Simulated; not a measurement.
According to plane-wave PAW PBE, WSe2 in the hexagonal phase (P6_3/mmc; W on 2c, Se on 4f) relaxes to a = 3.321 Å, c = 15.227 Å. W has 6 nearest neighbours from 2.55 Å (trigonal prismatic); Se has 3 nearest neighbours from 2.55 Å (trigonal pyramidal). Against the elements it lies at -0.56 eV/atom, with no fitted shifts.

The Kohn–Sham gap is 1.47 eV (indirect). The valence maximum lies at K and the conduction minimum on the K–Γ line, 48 % of the way from K (6 equivalent valleys).

Measured, for comparison: gap (eV) 1.20 [bulk 2H; room temperature; as given in Carlos M. O. Bastos, Rafael Besse, Juarez L. F. Da Silva et al., Physical Review Materials (2019), arXiv:1903.08112] against 1.47 (no spin–orbit coupling); a (Å) 3.282 [room temperature; 300 K; as given in arXiv:1605.07067] against 3.321; c (Å) 12.960 [room temperature; 300 K; as given in arXiv:1605.07067] against 15.227 (so far off that another phase or state, or a fault of the measured value, is possible). The calculation is for a static lattice.

The cell was relaxed with PBE under the symmetry of its start. No spin polarisation was allowed. The volume lies over 15 % above that of the usual cell of this phase: another minimum, or an error of the functional. A crystal of weakly bound layers computed without a dispersion correction: the cell and the soft elastic constants depend strongly on that. The references are the lowest solids computed at this level, not always the standard phases. Spin–orbit coupling is left out wherever it is not named.

Potentials: the earlier of the program's two PAW sets.
